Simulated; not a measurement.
# AlBHF (singlet): correlated methods under varied settings

Aim: run AlBHF (singlet) at one geometry under a spread of methods and options, and see what each costs and gives.

The runs use an electronic-structure code, Gaussian basis; the settings change from run to run.

26 further runs of the same task are left out: 9 that didn't finish, 17 set aside as unsound or not needed.

### Step 1. What is computed

The geometry is a PBE0/def2-TZVP stationary point (not a proven minimum) of the parent state, kept for this charge and spin.

4 atoms, charge 0, spin multiplicity 1.

Atoms are counted from 1 here; the program's logs count them from 0.

Bond lengths: Al1–B2 2.110 Å, B2–F3 1.327 Å, B2–H4 1.205 Å. Angles: Al1–B2–F3 126.1°, Al1–B2–H4 112.4°, F3–B2–H4 121.5°.

### Step 2. CCSD/cc-pVDZ

File in.yaml:

```yaml
crystal:
  periodic: [false, false, false]
  atoms:
    - {symbol: Al, position_ang: [0.000000, -0.075183, 1.427166]}
    - {symbol: B, position_ang: [0.000000, 0.523760, -0.596061]}
    - {symbol: F, position_ang: [0.000000, -0.282645, -1.649481]}
    - {symbol: H, position_ang: [0.000000, 1.722317, -0.719901]}
basis:
  gaussian: {orbitals: cc-pVDZ}
magnetization: {spin_polarized: false}
hamiltonian: {xc: {name: PBE0}}
correlation: {method: ccsd, electrons: outside_noble_gas}
output: {forces: true}
```

On the command line:

```
$ dft run in.yaml --threads 1 --pin off --events-out ev --progress --plain --max-ram 2393MiB
```

Output:

```text
Functional definition: PBE0
  name "PBE0"
  cite "Adamo & Barone, J. Chem. Phys. 110, 6158 (1999) doi:10.1063/1.478522"
  cite "Perdew, Burke & Ernzerhof, Phys. Rev. Lett. 77, 3865 (1996) doi:10.1103/PhysRevLett.77.3865"
  parent pbe
  parameter a = 0.25
  parameter kappa = 0.804
  parameter beta = 0.06672455060314922
  exchange = (1 - a)*pbe_x(kappa = kappa, mu = beta*pi^2/3) + a*exact_x
  correlation = pbe_c(beta = beta)
484 factors; integrals over basis functions are off by at most 1.3e-3 eV
mean field evaluation 1: about -9997.5019 eV, gradient 2.2e1 eV
mean field evaluation 2: about -9997.5007 eV, gradient 2.2e1 eV
mean field evaluation 4: about -9998.5452 eV, gradient 4.2e0 eV
mean field evaluation 8: about -9998.5861 eV, gradient 1.0e-2 eV
mean field evaluation 16: about -9998.5861 eV, gradient 4.8e-6 eV
mean field -9998.58612676 eV, -367.4412628732 hartree, gradient 4.8e-6 eV, S^2 0.000000; 0 other end points of the search recorded, 0 dependent functions left out; unrestricted orbitals would lower it
7 core orbitals not correlated: weight in the atoms' cores, before any rotation towards them, 1.000 or more for the frozen orbitals, at most 0.000 for the correlated occupied ones
reference -9975.42086007 eV, -366.5899550244 hartree; 7, 7 occupied and 37, 37 virtual orbitals, 484 factors
second order -8.74469694 eV of doubles, -0.23128247 eV of singles
cycle   1  -9.05539419 eV  change   -9.1e-2 eV  update   1.0e-1
cycle   2  -9.38483979 eV  change   -3.3e-1 eV  update   4.4e-2
cycle   3  -9.51076557 eV  change   -1.3e-1 eV  update   2.1e-2
cycle   4  -9.50426709 eV  change    6.5e-3 eV  update   7.0e-3
cycle   5  -9.50468867 eV  change   -4.2e-4 eV  update   3.2e-3
cycle   6  -9.50609952 eV  change   -1.4e-3 eV  update   1.6e-3
cycle   7  -9.50566321 eV  change    4.4e-4 eV  update   8.1e-4
cycle   8  -9.50582625 eV  change   -1.6e-4 eV  update   3.5e-4
cycle   9  -9.50608684 eV  change   -2.6e-4 eV  update   1.4e-4
cycle  10  -9.50604636 eV  change    4.0e-5 eV  update   6.4e-5
cycle  11  -9.50605247 eV  change   -6.1e-6 eV  update   3.1e-5
cycle  12  -9.50605659 eV  change   -4.1e-6 eV  update   1.1e-5
cycle  13  -9.50605478 eV  change    1.8e-6 eV  update   5.2e-6
cycle  14  -9.50605773 eV  change   -3.0e-6 eV  update   3.0e-6
cycle  15  -9.50605879 eV  change   -1.1e-6 eV  update   1.5e-6
cycle  16  -9.50605790 eV  change    9.0e-7 eV  update   8.4e-7
the calculation of the forces begins
Total energy: -9984.92691797 eV, -366.9392962088 hartree
Atom 0 at     0.000000    -0.075183     1.427166 Å, force     0.000000    -0.535098     1.579687 eV/Å
Atom 1 at     0.000000     0.523760    -0.596061 Å, force     0.000000     0.166218     0.326349 eV/Å
Atom 2 at     0.000000    -0.282645    -1.649481 Å, force    -0.000000    -0.176379    -1.130338 eV/Å
Atom 3 at     0.000000     1.722317    -0.719901 Å, force     0.000000     0.545259    -0.775697 eV/Å
Dipole moment:     0.000000     0.057406    -0.072839 e Å
```

It took 3.2 s on 1 thread of Arm Neoverse V1, shared host.

From the report: correlation -9.5061 eV; T1 0.010; largest double amplitude 0.09. The orbitals are Kohn-Sham ones, so correlation energy and T1 don't compare with those on Hartree-Fock orbitals.

### Step 3. CCSD(T)/def2-mTZVP

Changes to in.yaml since step 2:

```diff
@@ -8,6 +8,5 @@
 basis:
-  gaussian: {orbitals: cc-pVDZ}
+  gaussian: {orbitals: def2-mTZVP}
 magnetization: {spin_polarized: false}
-hamiltonian: {xc: {name: PBE0}}
-correlation: {method: ccsd, electrons: outside_noble_gas}
-output: {forces: true}
+hamiltonian: {xc: {name: PBE}}
+correlation: {method: ccsd_t, electrons: outside_noble_gas}
```

Same command.

Output:

```text
Functional definition: PBE
  name "PBE"
  cite "Perdew, Burke & Ernzerhof, Phys. Rev. Lett. 77, 3865 (1996) doi:10.1103/PhysRevLett.77.3865"
  parent pbe
  parameter kappa = 0.804
  parameter beta = 0.06672455060314922
  exchange = pbe_x(kappa = kappa, mu = beta*pi^2/3)
  correlation = pbe_c(beta = beta)
550 factors; integrals over basis functions are off by at most 1.2e-3 eV
mean field evaluation 1: about -9996.8940 eV, gradient 3.1e1 eV
mean field evaluation 2: about -9996.8862 eV, gradient 3.1e1 eV
mean field evaluation 4: about -9998.9670 eV, gradient 1.0e1 eV
mean field evaluation 8: about -9999.1555 eV, gradient 5.4e-1 eV
mean field evaluation 16: about -9999.1564 eV, gradient 2.4e-5 eV
mean field evaluation 32: about -9997.0903 eV, gradient 1.4e0 eV
mean field -9999.15642383 eV, -367.4622209040 hartree, gradient 3.1e-6 eV, S^2 0.000000; 3 other end points of the search recorded, 0 dependent functions left out; unrestricted orbitals would lower it
7 core orbitals not correlated: weight in the atoms' cores, before any rotation towards them, 1.000 or more for the frozen orbitals, at most 0.000 for the correlated occupied ones
reference -9976.27007013 eV, -366.6211629185 hartree; 7, 7 occupied and 49, 49 virtual orbitals, 550 factors
second order -8.91709511 eV of doubles, -0.54734428 eV of singles
cycle   1  -9.07850021 eV  change    3.6e-1 eV  update   1.1e-1
cycle   2  -9.44658099 eV  change   -3.7e-1 eV  update   5.1e-2
cycle   3  -9.58676277 eV  change   -1.4e-1 eV  update   2.1e-2
cycle   4  -9.57713261 eV  change    9.6e-3 eV  update   6.8e-3
cycle   5  -9.57778398 eV  change   -6.5e-4 eV  update   3.2e-3
cycle   6  -9.57927339 eV  change   -1.5e-3 eV  update   1.6e-3
cycle   7  -9.57846723 eV  change    8.1e-4 eV  update   8.3e-4
cycle   8  -9.57877481 eV  change   -3.1e-4 eV  update   2.9e-4
cycle   9  -9.57903663 eV  change   -2.6e-4 eV  update   1.2e-4
cycle  10  -9.57898225 eV  change    5.4e-5 eV  update   5.1e-5
cycle  11  -9.57897899 eV  change    3.3e-6 eV  update   2.2e-5
cycle  12  -9.57898512 eV  change   -6.1e-6 eV  update   6.9e-6
perturbative correction -0.30839730 eV, -0.0113333919 hartree
Total energy: -9986.15745256 eV, -366.9845175208 hartree
```

It took 3.3 s on 1 thread of Arm Neoverse V1, shared host.

From the report: correlation -9.8874 eV; T1 0.018; largest double amplitude 0.09. The orbitals are Kohn-Sham ones, so correlation energy and T1 don't compare with those on Hartree-Fock orbitals.

### Step 4. MRCISD+Q(relaxed)(4,5)/6-31G

Changes to in.yaml since step 3:

```diff
@@ -8,5 +8,3 @@
 basis:
-  gaussian: {orbitals: def2-mTZVP}
-magnetization: {spin_polarized: false}
-hamiltonian: {xc: {name: PBE}}
-correlation: {method: ccsd_t, electrons: outside_noble_gas}
+  gaussian: {orbitals: 6-31G}
+correlation: {method: fic_mrcisd_q_relaxed, electrons: outside_noble_gas, active_space: {window: {electrons: 4, orbitals: 5}}}
```

Same command.

Output:

```text
Functional definition: HF
  name "HF"
  cite "Fock, Z. Phys. 61, 126 (1930) doi:10.1007/BF01340294"
  parent pbe
  exchange = exact_x
  correlation = 0
371 factors; integrals over basis functions are off by at most 2.5e-4 eV
mean field evaluation 1: about -9972.8104 eV, gradient 2.1e1 eV
mean field evaluation 2: about -9972.8116 eV, gradient 2.1e1 eV
mean field evaluation 4: about -9973.9404 eV, gradient 1.9e0 eV
mean field evaluation 8: about -9973.9696 eV, gradient 1.3e-1 eV
mean field -9973.97004392 eV, -366.5366385144 hartree, gradient 1.4e-6 eV, S^2 0.000000; 0 other end points of the search recorded, 0 dependent functions left out; unrestricted orbitals would lower it
reference -9973.97004392 eV, -366.5366385144 hartree; 14, 14 occupied and 19, 19 virtual orbitals, 371 factors
state -9975.46416938 eV, -366.5915466124 hartree
contracted CI cycle   1: correlation 0.00000000 eV, 0.0000000000 hartree, residual 1.86e1 eV
contracted CI cycle   2: correlation -3.99448870 eV, -0.1467947520 hartree, residual 3.77e0 eV
contracted CI cycle   3: correlation -4.17913909 eV, -0.1535805288 hartree, residual 1.62e0 eV
contracted CI cycle   4: correlation -4.21206849 eV, -0.1547906618 hartree, residual 6.10e-1 eV
contracted CI cycle   5: correlation -4.21771214 eV, -0.1549980622 hartree, residual 2.39e-1 eV
contracted CI cycle   6: correlation -4.21869356 eV, -0.1550341289 hartree, residual 1.00e-1 eV
contracted CI cycle   7: correlation -4.21891496 eV, -0.1550422650 hartree, residual 5.25e-2 eV
contracted CI cycle   8: correlation -4.21896527 eV, -0.1550441138 hartree, residual 2.71e-2 eV
contracted CI cycle   9: correlation -4.21897825 eV, -0.1550445911 hartree, residual 1.27e-2 eV
contracted CI cycle  10: correlation -4.21898126 eV, -0.1550447015 hartree, residual 6.99e-3 eV
contracted CI cycle  11: correlation -4.21898205 eV, -0.1550447307 hartree, residual 3.78e-3 eV
contracted CI cycle  12: correlation -4.21898226 eV, -0.1550447382 hartree, residual 1.61e-3 eV
state -9975.46416938 eV, -366.5915466124 hartree; corrected -9980.06116564 eV, -366.7604831089 hartree
state -9975.07211036 eV, -366.5771387090 hartree
contracted CI cycle   1: correlation 0.00000000 eV, 0.0000000000 hartree, residual 2.12e1 eV
contracted CI cycle   2: correlation -4.31170154 eV, -0.1584521089 hartree, residual 4.49e0 eV
contracted CI cycle   3: correlation -4.58715322 eV, -0.1685747715 hartree, residual 1.53e0 eV
contracted CI cycle   4: correlation -4.62180521 eV, -0.1698482086 hartree, residual 5.40e-1 eV
contracted CI cycle   5: correlation -4.62647914 eV, -0.1700199724 hartree, residual 2.15e-1 eV
contracted CI cycle   6: correlation -4.62725232 eV, -0.1700483864 hartree, residual 9.20e-2 eV
contracted CI cycle   7: correlation -4.62740945 eV, -0.1700541608 hartree, residual 4.11e-2 eV
contracted CI cycle   8: correlation -4.62744265 eV, -0.1700553810 hartree, residual 2.06e-2 eV
contracted CI cycle   9: correlation -4.62745061 eV, -0.1700556734 hartree, residual 9.36e-3 eV
contracted CI cycle  10: correlation -4.62745226 eV, -0.1700557341 hartree, residual 4.06e-3 eV
contracted CI cycle  11: correlation -4.62745255 eV, -0.1700557446 hartree, residual 1.87e-3 eV
state -9975.07211036 eV, -366.5771387090 hartree; corrected -9980.02854098 eV, -366.7592841748 hartree
state -9975.46416938 eV, -366.5915466124 hartree; corrected -9980.06116564 eV, -366.7604831089 hartree
state -9974.91460776 eV, -366.5713505952 hartree
contracted CI cycle   1: correlation 0.00000000 eV, 0.0000000000 hartree, residual 2.23e1 eV
contracted CI cycle   2: correlation -4.54130258 eV, -0.1668897917 hartree, residual 3.54e0 eV
contracted CI cycle   3: correlation -4.74686482 eV, -0.1744440646 hartree, residual 1.30e0 eV
contracted CI cycle   4: correlation -4.77151124 eV, -0.1753498040 hartree, residual 3.39e-1 eV
contracted CI cycle   5: correlation -4.77391615 eV, -0.1754381825 hartree, residual 1.20e-1 eV
contracted CI cycle   6: correlation -4.77421383 eV, -0.1754491220 hartree, residual 5.22e-2 eV
contracted CI cycle   7: correlation -4.77427730 eV, -0.1754514548 hartree, residual 2.13e-2 eV
contracted CI cycle   8: correlation -4.77428861 eV, -0.1754518701 hartree, residual 1.11e-2 eV
contracted CI cycle   9: correlation -4.77429172 eV, -0.1754519845 hartree, residual 4.97e-3 eV
contracted CI cycle  10: correlation -4.77429222 eV, -0.1754520029 hartree, residual 1.80e-3 eV
state -9974.91460776 eV, -366.5713505952 hartree; corrected -9980.00597584 eV, -366.7584549211 hartree
state -9975.46416938 eV, -366.5915466124 hartree; corrected -9980.06116564 eV, -366.7604831089 hartree
2 active orbitals were swapped for others, from the solution at -9974.91457969 eV, -366.5713495638 hartree to that at -9975.07209052 eV, -366.5771379801 hartree; typed "places" are swapped only where nearly empty or full, and so, without "given_window_search", are "orbital_numbers", "shells" and a window whose orbitals a file names under [Active]
2 active orbitals were swapped for others, from the solution at -9975.07209052 eV, -366.5771379801 hartree to that at -9975.46416235 eV, -366.5915463538 hartree; typed "places" are swapped only where nearly empty or full, and so, without "given_window_search", are "orbital_numbers", "shells" and a window whose orbitals a file names under [Active]
Total energy: -9980.06116564 eV, -366.7604831089 hartree
```

Wall time 3.9 s (1 thread of Arm Neoverse V1, shared host).

From the report: 52 determinants; active occupations 1.98, 1.98, 0.02, 0.02, 0.00.

### Step 5. CCSD(T) on UHF/cc-pVDZ

Changes to in.yaml since step 4:

```diff
@@ -8,3 +8,6 @@
 basis:
-  gaussian: {orbitals: 6-31G}
-correlation: {method: fic_mrcisd_q_relaxed, electrons: outside_noble_gas, active_space: {window: {electrons: 4, orbitals: 5}}}
+  gaussian: {orbitals: cc-pVDZ}
+magnetization: {spin_polarized: true, initial_magnetization: 0}
+hamiltonian: {pseudopotentials: {relativity: scalar}}
+correlation: {method: ccsd_t, electrons: outside_noble_gas}
+output: {forces: true}
```

Launched as before.

Output:

```text
Functional definition: HF
  name "HF"
  cite "Fock, Z. Phys. 61, 126 (1930) doi:10.1007/BF01340294"
  parent pbe
  exchange = exact_x
  correlation = 0
484 factors; integrals over basis functions are off by at most 1.3e-3 eV
mean field evaluation 1: about -9987.5190 eV, gradient 1.5e1 eV
mean field evaluation 2: about -9987.5763 eV, gradient 1.5e1 eV
mean field evaluation 4: about -9988.8431 eV, gradient 1.6e0 eV
mean field evaluation 8: about -9988.8835 eV, gradient 1.0e-1 eV
mean field evaluation 16: about -9988.9638 eV, gradient 5.2e-1 eV
mean field evaluation 32: about -9988.9261 eV, gradient 3.2e-1 eV
mean field evaluation 64: about -9987.5190 eV, gradient 1.5e1 eV
mean field evaluation 96: about -9988.3461 eV, gradient 3.7e0 eV
mean field evaluation 128: about -9988.9486 eV, gradient 7.5e-1 eV
mean field evaluation 160: about -9988.6402 eV, gradient 2.7e0 eV
mean field evaluation 192: about -9987.5306 eV, gradient 1.2e-1 eV
mean field evaluation 224: about -9989.0953 eV, gradient 1.1e-2 eV
mean field evaluation 256: about -9988.3728 eV, gradient 7.8e-4 eV
mean field evaluation 288: about -9985.3553 eV, gradient 1.8e-4 eV
mean field evaluation 320: about -9987.5297 eV, gradient 1.9e-2 eV
mean field evaluation 352: about -9988.8841 eV, gradient 5.5e-4 eV
mean field evaluation 384: about -9988.3728 eV, gradient 3.0e-3 eV
mean field evaluation 416: about -9987.5296 eV, gradient 1.6e-2 eV
mean field -9989.09530958 eV, -367.0924817753 hartree, gradient 4.6e-6 eV, S^2 0.674227; 12 other end points of the search recorded, 0 dependent functions left out
determinant -9989.09530958 eV, -367.0924817753 hartree, with singles and doubles -9998.01309429 eV, -367.4202043185 hartree
determinant -9988.37280381 eV, -367.0659301779 hartree, with singles and doubles -9997.23610111 eV, -367.3916503457 hartree
determinant -9987.52964768 eV, -367.0349447614 hartree, with singles and doubles -9996.40783887 eV, -367.3612122700 hartree
determinant -9988.88412473 eV, -367.0847208750 hartree, with singles and doubles -9998.13346710 eV, -367.4246279378 hartree
7 core orbitals not correlated: weight in the atoms' cores, before any rotation towards them, 1.000 or more for the frozen orbitals, at most 0.000 for the correlated occupied ones
reference -9989.09530958 eV, -367.0924817753 hartree; 7, 7 occupied and 37, 37 virtual orbitals, 484 factors
second order -8.04604502 eV of doubles, -0.00000000 eV of singles
cycle   1  -8.92892840 eV  change   -1.1e-2 eV  update   1.6e-2
cycle   2  -8.94214119 eV  change   -1.3e-2 eV  update   1.5e-2
cycle   3  -8.96852964 eV  change   -2.6e-2 eV  update   1.3e-2
cycle   4  -8.98559785 eV  change   -1.7e-2 eV  update   8.9e-3
cycle   5  -9.01336599 eV  change   -2.8e-2 eV  update   5.1e-3
cycle   6  -9.02127951 eV  change   -7.9e-3 eV  update   2.3e-3
cycle   7  -9.02099683 eV  change    2.8e-4 eV  update   9.3e-4
cycle   8  -9.02070282 eV  change    2.9e-4 eV  update   5.1e-4
cycle   9  -9.02038256 eV  change    3.2e-4 eV  update   2.7e-4
cycle  10  -9.02013012 eV  change    2.5e-4 eV  update   1.4e-4
cycle  11  -9.02022324 eV  change   -9.3e-5 eV  update   7.3e-5
cycle  12  -9.02032963 eV  change   -1.1e-4 eV  update   3.5e-5
cycle  13  -9.02033199 eV  change   -2.4e-6 eV  update   1.4e-5
cycle  14  -9.02032536 eV  change    6.6e-6 eV  update   7.4e-6
cycle  15  -9.02031849 eV  change    6.9e-6 eV  update   3.7e-6
cycle  16  -9.02031696 eV  change    1.5e-6 eV  update   2.0e-6
cycle  17  -9.02031865 eV  change   -1.7e-6 eV  update   1.1e-6
cycle  18  -9.02031866 eV  change   -5.4e-9 eV  update   3.9e-7
cycle  19  -9.02031863 eV  change    2.7e-8 eV  update   2.3e-7
perturbative correction -0.20502617 eV, -0.0075345726 hartree
the calculation of the forces begins
Total energy: -9998.32065438 eV, -367.4315069433 hartree
Relativity: scalar
Atom 0 at     0.000000    -0.075183     1.427166 Å, force    -0.000000    -0.537767     1.605141 eV/Å
Atom 1 at     0.000000     0.523760    -0.596061 Å, force     0.000000     0.183309     0.406649 eV/Å
Atom 2 at     0.000000    -0.282645    -1.649481 Å, force     0.000000    -0.238646    -1.228229 eV/Å
Atom 3 at     0.000000     1.722317    -0.719901 Å, force    -0.000000     0.593103    -0.783560 eV/Å
Dipole moment:     0.000000     0.049827    -0.097792 e Å
```

Wall time 12 s (1 thread of Arm Neoverse V1, shared host).

From the report: ⟨S²⟩ of the determinant 0.674 (pure singlet: 0.00); correlation -9.2253 eV; T1 0.092; largest double amplitude 0.10. The determinant is far from a pure spin state, so its energy mixes those of several spin states (harmless only where they are near-degenerate, as at dissociation).

### Step 6. The runs in one table

Where basis and cores are those of an earlier RCCSDT(Q)/cc-pVDZ run (-9985.2501 eV), and the state is the same kind, the miss against it is given.

| level | correlated | functions | energy (eV) | from RCCSDT(Q) (meV) | time |
| --- | --- | --- | --- | --- | --- |
| CCSD/cc-pVDZ (on PBE0 orbitals) | outside noble gas | 51 | -9984.9269 | 323.2 | 3.2 s |
| CCSD(T)/def2-mTZVP (on PBE orbitals) | outside noble gas | 63 | -9986.1575 |  | 3.3 s |
| MRCISD+Q(relaxed)(4,5)/6-31G | outside noble gas | 33 | -9980.0612 |  | 3.9 s |
| CCSD(T) on UHF/cc-pVDZ (relativity set) | outside noble gas | 51 | -9998.3207 |  | 12 s |

### Step 7. Summary of results

| quantity | value |
| --- | --- |
| runs | 4 |
| quickest | CCSD/cc-pVDZ (on PBE0 orbitals), 3.2 s |
| slowest | CCSD(T) on UHF/cc-pVDZ (relativity set), 12 s |

**Reading.** Total energies in different bases, with other cores or another treatment of relativity can't be set against each other. CCSD(T) on UHF/cc-pVDZ (relativity set) took 4 times as long as CCSD/cc-pVDZ (on PBE0 orbitals); the jobs differ in more than the method. Cores frozen from Kohn-Sham orbitals shift the total energy.
